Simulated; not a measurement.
# C₆H₁₀: one molecule under many settings, part 2 of 2

Gaussian basis; the settings change from run to run.

## Step 8: PBE0-DH/cc-pVTZ-DK

Options: atoms shaken by 0.03 Å.

Input file in.yaml:

```yaml
crystal:
  periodic: [false, false, false]
  atoms:
    - {symbol: C, position_ang: [1.027545, -2.505669, -0.368315]}
    - {symbol: C, position_ang: [1.758362, -1.137568, -0.598321]}
    - {symbol: C, position_ang: [0.892185, -0.077079, -0.363979]}
    - {symbol: C, position_ang: [0.164545, 0.993909, -0.081809]}
    - {symbol: C, position_ang: [-0.710366, 2.000133, 0.283759]}
    - {symbol: C, position_ang: [-2.103923, 1.592183, 0.722422]}
    - {symbol: H, position_ang: [0.140830, -2.578282, -1.002545]}
    - {symbol: H, position_ang: [1.677535, -3.351903, -0.586031]}
    - {symbol: H, position_ang: [0.711310, -2.625150, 0.694951]}
    - {symbol: H, position_ang: [2.634476, -1.070564, 0.070450]}
    - {symbol: H, position_ang: [2.101250, -1.110545, -1.624125]}
    - {symbol: H, position_ang: [-0.846164, 2.654135, -0.655241]}
    - {symbol: H, position_ang: [-0.308012, 2.693853, 1.004424]}
    - {symbol: H, position_ang: [-2.543551, 0.983375, -0.053933]}
    - {symbol: H, position_ang: [-2.013398, 0.984333, 1.615696]}
    - {symbol: H, position_ang: [-2.747632, 2.444782, 0.964198]}
basis:
  gaussian: {orbitals: cc-pVTZ-DK}
hamiltonian: {xc: {name: PBE0-DH}}
```

Launch:

```bash
$ dft run in.yaml --threads 2 --pin off --events-out ev --progress --plain --max-ram 32768MiB --backend cuda --devices 0, --max-vram 18GiB
```

What it wrote, cut to the lines that bear on the results:

```text
Functional definition: PBE0-DH
  name "PBE0-DH"
  cite "Brémond & Adamo, J. Chem. Phys. 135, 024106 (2011) doi:10.1063/1.3604569"
  cite "Perdew, Burke & Ernzerhof, Phys. Rev. Lett. 77, 3865 (1996) doi:10.1103/PhysRevLett.77.3865"
[...]
1789 factors; integrals over basis functions are off by at most 1.2e-3 eV
[...]
mean field -6375.49207987 eV, -234.2950124713 hartree, gradient 1.1e-6 eV, S^2 0.000000; 0 other end points of the search recorded, 0 dependent functions left out
6 core orbitals not correlated: weight in the atoms' cores, before any rotation towards them, 1.000 or more for the frozen orbitals, at most 0.000 for the correlated occupied ones
reference -6375.49210242 eV, -234.2950133003 hartree; 17, 17 occupied and 297, 297 virtual orbitals, 1789 factors
second order -34.45507601 eV of doubles, -0.00000000 eV of singles
Total energy: -6379.79898692 eV, -234.4532883864 hartree
Relativity: scalar
```

It took 6.5 s on 1 × H100 (card shared with other runs) with 2 threads of AMD EPYC 7R13, shared host; peak host memory 1.3 GiB.

## Step 9: RPBE/aug-pcseg-2

Set apart from the defaults: D3(BJ) with three-body dispersion.

Input file in.yaml:

```yaml
crystal:
  periodic: [false, false, false]
  atoms:
    - {symbol: C, position_ang: [1.031941, -2.486513, -0.368724]}
    - {symbol: C, position_ang: [1.738795, -1.154270, -0.604965]}
    - {symbol: C, position_ang: [0.895122, -0.006666, -0.309462]}
    - {symbol: C, position_ang: [0.180249, 0.928204, -0.059500]}
    - {symbol: C, position_ang: [-0.705038, 2.040332, 0.249583]}
    - {symbol: C, position_ang: [-2.081430, 1.586962, 0.729511]}
    - {symbol: H, position_ang: [0.143166, -2.569584, -0.996616]}
    - {symbol: H, position_ang: [1.697588, -3.320445, -0.601690]}
    - {symbol: H, position_ang: [0.716681, -2.577979, 0.672101]}
    - {symbol: H, position_ang: [2.644115, -1.102290, 0.009583]}
    - {symbol: H, position_ang: [2.075391, -1.094058, -1.645665]}
    - {symbol: H, position_ang: [-0.813045, 2.671200, -0.639416]}
    - {symbol: H, position_ang: [-0.236688, 2.670816, 1.013202]}
    - {symbol: H, position_ang: [-2.576983, 0.982516, -0.032160]}
    - {symbol: H, position_ang: [-1.995930, 0.982217, 1.633969]}
    - {symbol: H, position_ang: [-2.713933, 2.449526, 0.950250]}
basis:
  gaussian: {orbitals: aug-pcseg-2}
hamiltonian: {xc: {name: RPBE}, dispersion: d3bjatm}
output: {forces: true}
```

Same command.

What it wrote, cut to the lines that bear on the results:

```text
Functional definition: RPBE
  name "RPBE"
  cite "Hammer, Hansen & Nørskov, Phys. Rev. B 59, 7413 (1999) doi:10.1103/PhysRevB.59.7413"
  cite "Perdew, Burke & Ernzerhof, Phys. Rev. Lett. 77, 3865 (1996) doi:10.1103/PhysRevLett.77.3865"
[...]
1830 factors; their error is unknown
[...]
a density is far from that of the atoms, so the factors are made again for it
3009 factors; integrals over basis functions are off by at most 1.0e-3 eV
mean field -6386.69908276 eV, -234.7068622314 hartree, gradient 1.2e-5 eV, S^2 0.000000; 0 other end points of the search recorded, 1 dependent functions left out
[...]
reference -6386.69917463 eV, -234.7068656075 hartree; 23, 23 occupied and 482, 482 virtual orbitals, 3009 factors
Total energy: -6388.13165018 eV, -234.7595081129 hartree
Atom 0 at     1.031941    -2.486513    -0.368724 Å, force    -0.065322    -0.148659     0.021740 eV/Å
[...]
Atom 6 at     0.143166    -2.569584    -0.996616 Å, force    -0.174734    -0.005794    -0.124503 eV/Å
Atom 7 at     1.697588    -3.320445    -0.601690 Å, force     0.137924    -0.173837    -0.048248 eV/Å
Atom 8 at     0.716681    -2.577979     0.672101 Å, force    -0.061344    -0.007426     0.205543 eV/Å
Atom 9 at     2.644115    -1.102290     0.009583 Å, force     0.195173    -0.004939     0.125582 eV/Å
Atom 10 at     2.075391    -1.094058    -1.645665 Å, force     0.076782    -0.003286    -0.219031 eV/Å
Atom 11 at    -0.813045     2.671200    -0.639416 Å, force    -0.035702     0.141578    -0.180449 eV/Å
Atom 12 at    -0.236688     2.670816     1.013202 Å, force     0.084380     0.141429     0.163611 eV/Å
Atom 13 at    -2.576983     0.982516    -0.032160 Å, force    -0.087971    -0.120679    -0.154133 eV/Å
Atom 14 at    -1.995930     0.982217     1.633969 Å, force     0.026952    -0.120753     0.175351 eV/Å
Atom 15 at    -2.713933     2.449526     0.950250 Å, force    -0.132028     0.178936     0.046075 eV/Å
Dipole moment:    -0.017484    -0.014946     0.005848 e Å
```

Run time: 11 s. Hardware: 1 × H100 (card shared with other runs) with 2 threads of AMD EPYC 7R13, shared host; peak host memory 1.1 GiB.

Largest force 1.042 eV/Å, dipole 0.11 D.

## Step 10: B97M-V/ANO-RCC-VTZP

Options: atoms shaken by 0.15 Å, high accuracy.

Input file in.yaml:

```yaml
crystal:
  periodic: [false, false, false]
  atoms:
    - {symbol: C, position_ang: [0.982172, -2.427729, -0.249300]}
    - {symbol: C, position_ang: [1.636151, -1.220529, -0.610441]}
    - {symbol: C, position_ang: [1.117215, 0.042037, -0.320882]}
    - {symbol: C, position_ang: [0.410186, 0.718507, -0.290645]}
    - {symbol: C, position_ang: [-0.716290, 1.978839, 0.131187]}
    - {symbol: C, position_ang: [-2.079566, 1.589166, 0.929515]}
    - {symbol: H, position_ang: [0.172196, -2.449228, -1.021268]}
    - {symbol: H, position_ang: [1.600102, -3.507154, -0.774199]}
    - {symbol: H, position_ang: [0.615160, -2.436697, 0.688471]}
    - {symbol: H, position_ang: [2.674188, -1.156240, 0.102735]}
    - {symbol: H, position_ang: [2.116594, -1.242418, -1.620735]}
    - {symbol: H, position_ang: [-0.879647, 2.571238, -0.654332]}
    - {symbol: H, position_ang: [-0.173190, 2.614078, 0.901234]}
    - {symbol: H, position_ang: [-2.482569, 0.874894, 0.074943]}
    - {symbol: H, position_ang: [-2.032466, 1.100465, 1.406408]}
    - {symbol: H, position_ang: [-2.680872, 2.147148, 1.009045]}
basis:
  gaussian: {orbitals: ANO-RCC-VTZP}
hamiltonian: {xc: {name: B97M-V}}
accuracy: high
output: {forces: true}
```

Launched as before.

What it wrote, cut to the lines that bear on the results:

```text
Functional definition: B97M-V
  name "B97M-V"
  cite "Mardirossian & Head-Gordon, J. Chem. Phys. 142, 074111 (2015) doi:10.1063/1.4907719"
  cite "Becke, J. Chem. Phys. 107, 8554 (1997) doi:10.1063/1.475007"
  cite "Vydrov & Van Voorhis, J. Chem. Phys. 133, 244103 (2010) doi:10.1063/1.3521275"
  # Of w^i u^j: cxij and so on, Table III.
[...]
  gx(w, u) = cx00 + cx01*u + cx02*u^2 + (cx10 + cx11*u)*w
  gss(w, u) = css00 + css02*u^2 + css10*w + (css32*w^3 + css42*w^4)*u^2
  gos(w, u) = cos00 + cos01*u + cos03*u^3 + cos10*w + cos32*w^3*u^2
[...]
      + integral(e_c_pw_mod_opposite_spin*gos(b97_w_opposite, b97_u_opposite)) + vv10(b, c)
6125 factors; integrals over basis functions are off by at most 2.8e-9 eV
[...]
mean field -6372.13042391 eV, -234.1714738937 hartree, gradient 1.6e-8 eV, S^2 0.000000; 0 other end points of the search recorded, 0 dependent functions left out
[...]
Atom 6 at     0.172196    -2.449228    -1.021268 Å, force    -0.336515    -0.374336     1.154964 eV/Å
Atom 7 at     1.600102    -3.507154    -0.774199 Å, force    -1.486817     3.280596     2.498973 eV/Å
Atom 8 at     0.615160    -2.436697     0.688471 Å, force    -0.951338    -0.790691     2.956239 eV/Å
Atom 9 at     2.674188    -1.156240     0.102735 Å, force    -1.779036    -0.572402    -1.743234 eV/Å
Atom 10 at     2.116594    -1.242418    -1.620735 Å, force    -0.710059    -0.034296     0.749823 eV/Å
Atom 11 at    -0.879647     2.571238    -0.654332 Å, force    -0.798502     1.840168    -3.076797 eV/Å
Atom 12 at    -0.173190     2.614078     0.901234 Å, force    -0.006466    -0.797545    -1.254182 eV/Å
Atom 13 at    -2.482569     0.874894     0.074943 Å, force    -0.048981     1.326664     1.398779 eV/Å
Atom 14 at    -2.032466     1.100465     1.406408 Å, force     4.784022   -35.404302    36.521250 eV/Å
Atom 15 at    -2.680872     2.147148     1.009045 Å, force   -13.464752    14.170221     1.921357 eV/Å
Dipole moment:    -0.208030     0.065139     0.034570 e Å
```

Wall time 78 s (1 × H100 (card shared with other runs) with 2 threads of AMD EPYC 7R13, shared host); peak host memory 2.1 GiB.

Largest force 51.547 eV/Å, dipole 1.06 D.

## Step 11: All runs side by side

```
              level  charge  multiplicity  geometry  functions  energy (eV)   time
    B3LYP/6-31++G**       0             1    shaken        174    -6380.897  4.2 s
 PBE0-DH/cc-pVTZ-DK       0             1    shaken        320    -6365.169   30 s
        wPBEh/6-31G      -1             2    shaken         74    -6366.588    7 s
    MP2/aug-pcseg-2       0             1   relaxed        506    -6371.388  7.5 s
       B97/def2-SVP      -1             2   relaxed        134    -6373.984   29 s
   B3LYP/def2-TZVPP       0             1    shaken        326    -6386.379    7 s
 PBE0-DH/cc-pVTZ-DK       0             1    shaken        320    -6379.799  6.5 s
   RPBE/aug-pcseg-2       0             1   relaxed        506    -6388.132   11 s
B97M-V/ANO-RCC-VTZP       0             1    shaken        320    -6372.130   78 s
```

## Step 12: Summary of results

What follows sums up all 2 parts.

| quantity | value |
| --- | --- |
| runs | 9 |
| quickest | B3LYP/6-31++G**, 4.2 s |
| slowest | B97M-V/ANO-RCC-VTZP, 78 s |
| spread of total energies, same state and geometry | 16.7 eV |

In words: Run time spans a factor of 18, from B3LYP/6-31++G** to B97M-V/ANO-RCC-VTZP. The jobs differ in tasks and options as well as level. Total energies at one charge and spin differ by 17 eV between levels, so only differences within one level mean anything. At the PBE0-D4/def2-TZVP geometry and in the same state, runs without warnings or point charges leave forces up to 1.04 eV/Å (RPBE/aug-pcseg-2), against 51.5 eV/Å where the atoms were moved.
